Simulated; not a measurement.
In the unnamed program at the PBE level (PAW), Ir in the fcc (Cu type) structure (Fm-3m) relaxes to a = 3.870 Å. Ir has 12 nearest neighbours from 2.74 Å (cuboctahedral).

Electronic character: metallic (no gap). Gap from PBE with spin–orbit coupling: none (metallic).

The bulk modulus is 348 GPa.

Measured, for comparison: a (Å) 3.831 [static lattice; 0 K; as given in Daniel Mejia-Rodriguez, S. B. Trickey, Physical review. B. (2018), arXiv:1807.09216] against 3.870; B₀ (GPa) 365 [static lattice; 0 K; as given in H. Levämäki, M. P. J. Punkkinen, K. Kokko et al., Physical Review B (2014), arXiv:1402.3671] against 348. The calculation is for a static lattice.

The PBE relaxation kept the symmetry of its start. No spin polarisation was allowed. Scalar-relativistic: spin–orbit coupling is off unless named, which matters more the heavier the elements.

Potentials: the earlier of the program's two PAW sets.
